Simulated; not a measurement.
System: chalcopyrite AgGaSe2. Method: HSE06 (PAW).

Run with plane-wave cutoff 460 eV, 6×6×6 k mesh, Fermi–Dirac smearing 0.01 eV, no spin polarisation, scalar-relativistic PAW data made under PBE.

Cell (relaxed at this level):

```
CELL_PARAMETERS angstrom
     -3.01405     3.01405     5.53252
      3.01405    -3.01405     5.53252
      3.01405     3.01405    -5.53252
ATOMIC_POSITIONS crystal
  Ga 0.50000 0.50000 0.00000
  Ga 0.25000 0.75000 0.50000
  Ag 0.00000 0.00000 0.00000
  Ag 0.75000 0.25000 0.50000
  Se 0.87500 0.84145 0.46645
  Se 0.15855 0.62500 0.03355
  Se 0.37500 0.40855 0.53355
  Se 0.59145 0.12500 0.96645
```

Question: Predict the band gap.

Answer: 
* **band gap**: 1.39 eV (on the SCF k mesh)

Measured, for comparison: band gap 1.83 eV (temperature not stated, not corrected to a static lattice, direct or pseudo-direct at Γ; as tabulated in Ghosh et al. (2024), arXiv:2401.16805).

Spin–orbit coupling is not included.

Static lattice: no zero-point or thermal effects.
